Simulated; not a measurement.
GaSb:
Space group F-43m (No. 216); a = 6.1109 Å, b = 6.1109 Å, c = 6.1109 Å, α = 90.00°, β = 90.00°, γ = 90.00°

```json
[
 {"atom": "Sb", "site": "4c", "symmetry": "-43m", "x": "0.2500", "y": "0.2500", "z": "0.2500"},
 {"atom": "Ga", "site": "4a", "symmetry": "-43m", "x": "0.0000", "y": "0.0000", "z": "0.0000"}
]
```
(The calculation used a cell of 2 atoms; values per cell refer to that cell.)

Relaxed with PBEsol.

**Question.** Which orbitals make up the states near the Fermi level in PBEsol (plane waves, PAW)?

**Answer.** Within 0.5 eV of the Fermi level: Sb 5p 70 %, Ga 4p 25 %. Projections are on Löwdin-orthogonalised atomic valence shells; empty p or d shells of many metals are not among them.

**Question.** Tabulate the density of states.

**Answer.** States/eV per cell of 2 atoms, in 0.25 eV bins, energy from the Fermi level.

| E (eV) | total | Sb 5p | Ga 4p | Ga 4s |
|---|---|---|---|---|
| -7.85 | 0.00 | 0.00 | 0.00 | 0.00 |
| -7.60 | 0.00 | 0.00 | 0.00 | 0.00 |
| -7.35 | 0.00 | 0.00 | 0.00 | 0.00 |
| -7.10 | 0.00 | 0.00 | 0.00 | 0.00 |
| -6.85 | 0.21 | 0.08 | 0.00 | 0.12 |
| -6.60 | 1.22 | 0.46 | 0.03 | 0.67 |
| -6.35 | 1.84 | 0.69 | 0.19 | 0.81 |
| -6.10 | 1.00 | 0.37 | 0.11 | 0.41 |
| -5.85 | 0.69 | 0.26 | 0.08 | 0.27 |
| -5.60 | 0.53 | 0.20 | 0.06 | 0.20 |
| -5.35 | 0.43 | 0.16 | 0.05 | 0.15 |
| -5.10 | 0.35 | 0.13 | 0.04 | 0.12 |
| -4.85 | 0.30 | 0.11 | 0.04 | 0.10 |
| -4.60 | 0.25 | 0.09 | 0.03 | 0.08 |
| -4.35 | 0.21 | 0.08 | 0.03 | 0.07 |
| -4.10 | 0.18 | 0.07 | 0.02 | 0.05 |
| -3.85 | 0.18 | 0.08 | 0.03 | 0.05 |
| -3.60 | 1.23 | 0.66 | 0.47 | 0.05 |
| -3.35 | 1.34 | 0.73 | 0.51 | 0.06 |
| -3.10 | 1.19 | 0.64 | 0.44 | 0.06 |
| -2.85 | 1.31 | 0.72 | 0.49 | 0.06 |
| -2.60 | 1.69 | 0.95 | 0.64 | 0.05 |
| -2.35 | 1.68 | 0.97 | 0.62 | 0.05 |
| -2.10 | 1.59 | 0.94 | 0.57 | 0.04 |
| -1.85 | 1.50 | 0.91 | 0.53 | 0.03 |
| -1.60 | 1.42 | 0.88 | 0.49 | 0.03 |
| -1.35 | 1.35 | 0.86 | 0.45 | 0.02 |
| -1.10 | 0.98 | 0.64 | 0.31 | 0.01 |
| -0.85 | 0.60 | 0.40 | 0.18 | 0.01 |
| -0.60 | 0.40 | 0.27 | 0.11 | 0.00 |
| -0.35 | 0.24 | 0.17 | 0.06 | 0.00 |
| -0.10 | 0.06 | 0.05 | 0.01 | 0.00 |
| 0.15 | 0.00 | 0.00 | 0.00 | 0.00 |
| 0.40 | 0.02 | 0.00 | 0.00 | 0.01 |
| 0.65 | 0.12 | 0.03 | 0.03 | 0.04 |
| 0.90 | 0.39 | 0.12 | 0.08 | 0.11 |
| 1.15 | 0.81 | 0.26 | 0.19 | 0.20 |
| 1.40 | 1.26 | 0.41 | 0.34 | 0.28 |
| 1.65 | 2.08 | 0.73 | 0.55 | 0.45 |
| 1.90 | 1.68 | 0.58 | 0.45 | 0.34 |
| 2.15 | 1.08 | 0.37 | 0.29 | 0.20 |
| 2.40 | 0.81 | 0.25 | 0.24 | 0.13 |
| 2.65 | 1.08 | 0.24 | 0.46 | 0.12 |
| 2.90 | 1.01 | 0.22 | 0.49 | 0.09 |
| 3.15 | 0.98 | 0.22 | 0.52 | 0.06 |
| 3.40 | 1.83 | 0.45 | 0.98 | 0.07 |
| 3.65 | 1.82 | 0.46 | 0.93 | 0.06 |
| 3.90 | 1.36 | 0.37 | 0.69 | 0.05 |
| 4.15 | 1.23 | 0.35 | 0.58 | 0.05 |
| 4.40 | 1.60 | 0.45 | 0.69 | 0.05 |
| 4.65 | 1.78 | 0.48 | 0.73 | 0.05 |

Symmetry was held in the PBEsol relaxation. The measured gap is 0.84 eV (E0, Γ; static lattice; as given in arXiv:2302.06325), which this level misses. Spin–orbit coupling is left out wherever it is not named.

Potentials: the later of the program's two PAW sets.
